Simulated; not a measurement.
# Europium, bcc under PBE: how the Fermi-Dirac smearing moves the result

A convergence test of the Fermi-Dirac smearing width. The geometry was relaxed under PBE beforehand and stays fixed; 7 values are run, from 0.01 to 1.0 eV. Wanted are the values from which on the energy stays within 10 and 1 meV/atom, and the pressure within 0.5 GPa, of the narrowest run. Within the series other settings stay, but some runs also write fields, which adds to their time. The moments start as that relaxation left them.

Program: an electronic-structure code. Level of theory: DFT PBE, plane waves with PAW, scalar-relativistic. These are calculated values, not measurements.

## (1) The starting structure

It takes space group Im-3m (No. 229, cubic). The conventional cell has a = 4.388 Å, b = 4.388 Å, c = 4.388 Å, α = 90.00°, β = 90.00°, γ = 90.00°. Eu (site symmetry m-3m) is surrounded by 8 Eu at 3.80 Å.

Structure file:

```cif
data_structure
_symmetry_space_group_name_H-M 'Im-3m'
_symmetry_Int_Tables_number 229
_cell_length_a 4.3879
_cell_length_b 4.3879
_cell_length_c 4.3879
_cell_angle_alpha 90.000
_cell_angle_beta 90.000
_cell_angle_gamma 90.000
_cell_volume 84.48
loop_
_atom_site_label
_atom_site_type_symbol
_atom_site_symmetry_multiplicity
_atom_site_Wyckoff_symbol
_atom_site_fract_x
_atom_site_fract_y
_atom_site_fract_z
_atom_site_occupancy
Eu1 Eu 2 a 0.00000 0.00000 0.00000 1
```

Starting moments (μB): +7.02.

## (2) Width 0.01 eV

The run at 0.01 eV.

input.yaml

```yaml
crystal:
  lattice:
    - [-2.1939508085, 2.1939508085, 2.1939508085]
    - [2.1939508085, -2.1939508085, 2.1939508085]
    - [2.1939508085, 2.1939508085, -2.1939508085]
  atoms:
    - { symbol: Eu, position: [0.0, 0.0, 0.0], spin: 7.02 }
hamiltonian:
  xc: pbe
  pseudopotentials:
    kind: paw
    paw:
      Eu: "pseudopotentials/Eu.paw"
basis:
  ecutwfc: 420
  fft_grid_basis: typed
kpoints:
  mp_grid: { grid: [10, 10, 10], shift: [0, 0, 0] }
magnetization:
  spin_polarized: true
scf:
  occupations: { method: fermi_dirac, width: 0.01 }
  lower_state_search: "off"
output:
  stress: true
```

The run is started by

```bash
$ dft run input.yaml --threads 1 --pin off --max-ram 3584MiB --backend cpu --events-out ev --progress --plain --runs-dir out
```

## (3) Width 0.03 eV

The run at 0.03 eV.

Edit input.yaml of step 2 so:

```diff
@@ -21,3 +21,3 @@
 scf:
-  occupations: { method: fermi_dirac, width: 0.01 }
+  occupations: { method: fermi_dirac, width: 0.03 }
   lower_state_search: "off"
```

## (4) Width 0.1 eV

The run at 0.1 eV.

Edit input.yaml of step 3 so:

```diff
@@ -21,3 +21,3 @@
 scf:
-  occupations: { method: fermi_dirac, width: 0.03 }
+  occupations: { method: fermi_dirac, width: 0.1 }
   lower_state_search: "off"
```

## (5) Width 0.2 eV

The run at 0.2 eV.

Edit input.yaml of step 4 so:

```diff
@@ -21,3 +21,3 @@
 scf:
-  occupations: { method: fermi_dirac, width: 0.1 }
+  occupations: { method: fermi_dirac, width: 0.2 }
   lower_state_search: "off"
@@ -25 +25,5 @@
   stress: true
+  write_density: true
+  write_potential: true
+  elf: true
+  volumetric_format: npy
```

## (6) Width 0.3 eV

The run at 0.3 eV.

Edit input.yaml of step 5 so:

```diff
@@ -21,3 +21,3 @@
 scf:
-  occupations: { method: fermi_dirac, width: 0.2 }
+  occupations: { method: fermi_dirac, width: 0.3 }
   lower_state_search: "off"
@@ -25,5 +25 @@
   stress: true
-  write_density: true
-  write_potential: true
-  elf: true
-  volumetric_format: npy
```

## (7) Width 0.6 eV

The run at 0.6 eV.

Edit input.yaml of step 6 so:

```diff
@@ -21,3 +21,3 @@
 scf:
-  occupations: { method: fermi_dirac, width: 0.3 }
+  occupations: { method: fermi_dirac, width: 0.6 }
   lower_state_search: "off"
```

## (8) Width 1.0 eV

The run at 1.0 eV.

Edit input.yaml of step 7 so:

```diff
@@ -21,3 +21,3 @@
 scf:
-  occupations: { method: fermi_dirac, width: 0.6 }
+  occupations: { method: fermi_dirac, width: 1.0 }
   lower_state_search: "off"
@@ -25 +25,5 @@
   stress: true
+  write_density: true
+  write_potential: true
+  elf: true
+  volumetric_format: npy
```

(Steps that only read results are left out.)

Before running it: what results should come out?

**Answer**, as computed:

```
                                           quantity                       value
       E(σ → 0) stays within 10 meV/atom of 0.01 eV                up to 0.1 eV
                   E(σ → 0) stays within 1 meV/atom               up to 0.03 eV
                      pressure stays within 0.5 GPa                up to 0.6 eV
                                pressure at 0.01 eV                   -0.14 GPa
energy of a separate run on a finer mesh (13×13×13)  -1.7 meV/atom from 0.01 eV
```

**Reading.** The far end, 1.0 eV, lies +647.6 meV/atom and +1.4 GPa from the yardstick. Over the range F shifts by -4167.6 meV/atom, while E(σ → 0) shifts by +647.6. With this scheme F falls about as the square of the width. The mesh (10×10×10) is fixed, so the narrowest widths carry a k-point error of their own. The largest moment goes from 7.02 μB at 0.01 eV to 4.98 μB at 1.0 eV. The yardstick itself is unsettled by 1.7 meV/atom against the finer mesh, so the thresholds above hold only within this series, and wider smearing, which averages over more states, can land nearer the fine-mesh value than the narrowest does. The cell taken over is 10 % smaller than the measured one (47.13 Å³/atom, COD), which weighs on all values here. The f occupation was not searched in full, so a lower state may exist.

**Sources of the measured values.**

Europium metal is divalent at ambient pressure and becomes antiferromagnetic below a Néel temperature of 90 K, a value quoted from earlier work [2].

The metal is very soft. Synchrotron X-ray diffraction in a diamond anvil cell, on a polycrystalline sample of 99.98% purity at room temperature without a pressure medium, gave a bulk modulus of 10.9 ± 0.6 GPa and a pressure derivative of 3.0 ± 0.2 [1]. Both come from one third-order Birch–Murnaghan fit to the volumes of the bcc phase up to 12 GPa [1], so the two parameters are correlated. A later paper quotes a bulk modulus of 11 GPa from the literature [2], which is not necessarily an independent measurement. The room-temperature modulus belongs to the paramagnetic state and is lowered by thermal expansion relative to a static lattice. At room temperature the bcc structure transforms abruptly to hcp near 12 GPa [1].

The ¹⁵¹Eu Mössbauer isomer shift is −7.33 mm/s at ambient pressure, again an earlier value [2]. It rises under compression, reflecting a growing s-electron density at the nucleus [2]. Synchrotron Mössbauer spectroscopy gives an initial slope of about 0.35 mm/s per GPa up to 10 GPa, both at 44 K and at ambient temperature; earlier measurements to 1.6 GPa gave 0.48 ± 0.05 mm/s per GPa [2]. The different pressure ranges may account for part of the gap.

Sources

[1] "Pressure-Induced Structure Transitions in Eu Metal to 92 GPa" (2010, arXiv:1012.3782)
[2] "Synchrotron x-ray spectroscopy studies of valence and magnetic state in europium metal to extreme pressures" (2012, arXiv:1203.3387)

Timing: 8 timed runs behind this took 8.6 to 15 s of wall time each (median 13 s), on one thread of Intel Xeon Platinum 8259CL (Skylake/Cascade Lake). The hosts were shared with other jobs. The program was a development build.
